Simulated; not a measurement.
**Al2SiH (doublet): from a generated start to a stationary point**

Where does this start of Al2SiH (doublet) end when it is relaxed?

Computed with an electronic-structure code, Gaussian basis. Level: UKS PBE0/def2-TZVP.

## (1) The starting structure

4 atoms, charge 0, spin multiplicity 2.

Atoms are counted from 1 here; the program's logs count them from 0.

Bond lengths: Al1–Si2 2.372 Å, Al1–Al3 2.708 Å, Al1–H4 1.702 Å, Si2–Al3 2.408 Å. Angles: Si2–Al1–Al3 56.1°, Si2–Al1–H4 163.6°, Al3–Al1–H4 140.3°, Al1–Si2–Al3 69.0°, Al1–Al3–Si2 54.9°.

Geometry (Å):

```
Al   -1.3958    0.4430    0.0026
Si    0.2141   -1.2991   -0.0082
Al    1.2797    0.8601    0.0057
H    -2.8573    1.3161    0.0079
```

The start was built by rule and, where that kept it together, relaxed with GFN2-xTB. Sticks and bond lists go by distance. 

## (2) Relaxation

File in.yaml:

```yaml
crystal:
  periodic: [false, false, false]
  atoms:
    - {symbol: Al, position_ang: [-1.395811, 0.443040, 0.002582]}
    - {symbol: Si, position_ang: [0.214075, -1.299133, -0.008247]}
    - {symbol: Al, position_ang: [1.279717, 0.860083, 0.005708]}
    - {symbol: H, position_ang: [-2.857329, 1.316107, 0.007894]}
basis:
  gaussian: {orbitals: def2-TZVP}
magnetization: {spin_polarized: true, initial_magnetization: 1}
hamiltonian: {xc: pbe0}
relax: {f_tol: 0.004, max_steps: 80}
```

Started as:

```console
$ dft run in.yaml --threads 1 --pin off --events-out ev --progress --plain --max-ram 2176MiB
```

The program printed:

```text
Functional definition: PBE0
  name "PBE0"
  cite "Adamo & Barone, J. Chem. Phys. 110, 6158 (1999) doi:10.1063/1.478522"
  cite "Perdew, Burke & Ernzerhof, Phys. Rev. Lett. 77, 3865 (1996) doi:10.1103/PhysRevLett.77.3865"
  parent pbe
  parameter a = 0.25
  parameter kappa = 0.804
  parameter beta = 0.06672455060314922
  exchange = (1 - a)*pbe_x(kappa = kappa, mu = beta*pi^2/3) + a*exact_x
  correlation = pbe_c(beta = beta)
870 factors; their error is unknown
mean field evaluation 1: about -21073.9251 eV, gradient 1.6e1 eV
mean field evaluation 2: about -21067.2516 eV, gradient 3.0e1 eV
mean field evaluation 4: about -21076.2939 eV, gradient 1.9e0 eV
mean field evaluation 8: about -21076.3312 eV, gradient 1.2e-1 eV
mean field evaluation 16: about -21076.3898 eV, gradient 1.6e-3 eV
mean field evaluation 32: about -21076.3708 eV, gradient 3.7e-1 eV
mean field -21076.38976143 eV, -774.5430376426 hartree, gradient 1.5e-5 eV, S^2 0.768060; 4 other end points of the search recorded, 0 dependent functions left out
the calculation of the forces begins
reference -21076.38978810 eV, -774.5430386225 hartree; 21, 20 occupied and 96, 97 virtual orbitals, 870 factors
relax step   1: F+E_penalty+E_count = -21076.38976143 eV  Δ(F+E_penalty+E_count) = +0.000e0 eV  max|allowed force component| = 1.133e0 eV/Å  Δτ_max = 0.0000 Å  (101 SCF iters, accepted)
these checks for a lower state are left out or cut short: starts, cluster_reference, orbital_swaps, neighbouring_geometries, increment
870 factors; their error is unknown
mean field -21076.52163672 eV, -774.5478839699 hartree, gradient 2.3e-5 eV, S^2 0.766856; 0 other end points of the search recorded, 0 dependent functions left out
the calculation of the forces begins
reference -21076.52166343 eV, -774.5478849515 hartree; 21, 20 occupied and 96, 97 virtual orbitals, 870 factors
relax step   2: F+E_penalty+E_count = -21076.52163672 eV  Δ(F+E_penalty+E_count) = -1.319e-1 eV  max|allowed force component| = 2.943e-1 eV/Å  Δτ_max = 0.1035 Å  (49 SCF iters, accepted)
these checks for a lower state are left out or cut short: starts, cluster_reference, orbital_swaps, neighbouring_geometries, increment
870 factors; their error is unknown
mean field -21076.52669016 eV, -774.5480696805 hartree, gradient 2.2e-5 eV, S^2 0.766154; 0 other end points of the search recorded, 0 dependent functions left out
the calculation of the forces begins
reference -21076.52671685 eV, -774.5480706615 hartree; 21, 20 occupied and 96, 97 virtual orbitals, 870 factors
relax step   3: F+E_penalty+E_count = -21076.52669016 eV  Δ(F+E_penalty+E_count) = -5.053e-3 eV  max|allowed force component| = 2.868e-2 eV/Å  Δτ_max = 0.0191 Å  (49 SCF iters, accepted)
these checks for a lower state are left out or cut short: starts, cluster_reference, orbital_swaps, neighbouring_geometries, increment
870 factors; their error is unknown
mean field evaluation 64: about -21076.5268 eV, gradient 7.1e-4 eV
mean field -21076.52684449 eV, -774.5480753518 hartree, gradient 7.8e-6 eV, S^2 0.765988; 0 other end points of the search recorded, 0 dependent functions left out
the calculation of the forces begins
reference -21076.52687119 eV, -774.5480763333 hartree; 21, 20 occupied and 96, 97 virtual orbitals, 870 factors
relax step   4: F+E_penalty+E_count = -21076.52684449 eV  Δ(F+E_penalty+E_count) = -1.543e-4 eV  max|allowed force component| = 7.295e-3 eV/Å  Δτ_max = 0.0082 Å  (43 SCF iters, accepted)
these checks for a lower state are left out or cut short: starts, cluster_reference, orbital_swaps, neighbouring_geometries, increment
870 factors; their error is unknown
mean field -21076.52685254 eV, -774.5480756479 hartree, gradient 2.1e-5 eV, S^2 0.766008; 0 other end points of the search recorded, 0 dependent functions left out
the calculation of the forces begins
reference -21076.52687926 eV, -774.5480766296 hartree; 21, 20 occupied and 96, 97 virtual orbitals, 870 factors
relax step   5: F+E_penalty+E_count = -21076.52685254 eV  Δ(F+E_penalty+E_count) = -8.057e-6 eV  max|allowed force component| = 3.350e-3 eV/Å  Δτ_max = 0.0028 Å  (38 SCF iters, accepted)
870 factors; their error is unknown
mean field evaluation 96: about -21076.5269 eV, gradient 9.7e-4 eV
mean field -21076.52685254 eV, -774.5480756479 hartree, gradient 2.1e-5 eV, S^2 0.766008; 5 other end points of the search recorded, 0 dependent functions left out
the calculation of the forces begins
reference -21076.52687926 eV, -774.5480766296 hartree; 21, 20 occupied and 96, 97 virtual orbitals, 870 factors
Total energy: -21076.52687926 eV, -774.5480766296 hartree
Atom 0 at    -1.424384     0.429706     0.002492 Å, force    -0.000999    -0.003350    -0.000022 eV/Å
Atom 1 at     0.174700    -1.207796    -0.007671 Å, force    -0.002807     0.001098     0.000007 eV/Å
Atom 2 at     1.265262     0.829730     0.005512 Å, force     0.002279     0.001998     0.000013 eV/Å
Atom 3 at    -2.774926     1.268457     0.007604 Å, force     0.001527     0.000254     0.000002 eV/Å
Dipole moment:    -0.045471     0.247811     0.001572 e Å
```

Run time: 40 s. Hardware: 1 thread of Intel Xeon 6975P-C, shared host; peak memory 0.29 GiB.

Along the way:

```csv
step,energy from step 1 (eV),largest force component (eV/Å)
1,0.0000,1.1328
2,-0.1319,0.2943
3,-0.1369,0.0287
4,-0.1371,0.0073
5,-0.1371,0.0034
```

Close pairs (by a distance rule), those that changed most:

```csv
bond,before (Å),after (Å),change (Å)
Al1–H4,1.702,1.590,-0.113
Si2–Al3,2.408,2.311,-0.097
Al1–Si2,2.372,2.289,-0.083
Al1–Al3,2.708,2.719,+0.011
```

Mulliken charges at the end point, from the report:

```csv
atom,value (e)
Al1,0.18
Si2,-0.17
Al3,0.04
H4,-0.06
```

At the end: Bond lengths: Al1–Si2 2.289 Å, Al1–Al3 2.719 Å, Al1–H4 1.590 Å, Si2–Al3 2.311 Å. Angles: Si2–Al1–Al3 54.1°, Si2–Al1–H4 166.2°, Al3–Al1–H4 139.7°, Al1–Si2–Al3 72.5°, Al1–Al3–Si2 53.4°.

## (3) What came out

| quantity | value |
| --- | --- |
| steps | 5 |
| energy gained | 0.137 eV |
| shift from the start (rms) | 0.073 Å |
| total energy | -21076.5269 eV |
| dipole moment | 1.21 D |
| ⟨S²⟩ | 0.766 |

What this shows: The bonds of the start are those of the end. Al1–H4 went from 1.702 to 1.590 Å. No vibrations were run, so this is a stationary point, not a proven minimum, and this spin need not be the ground state's.
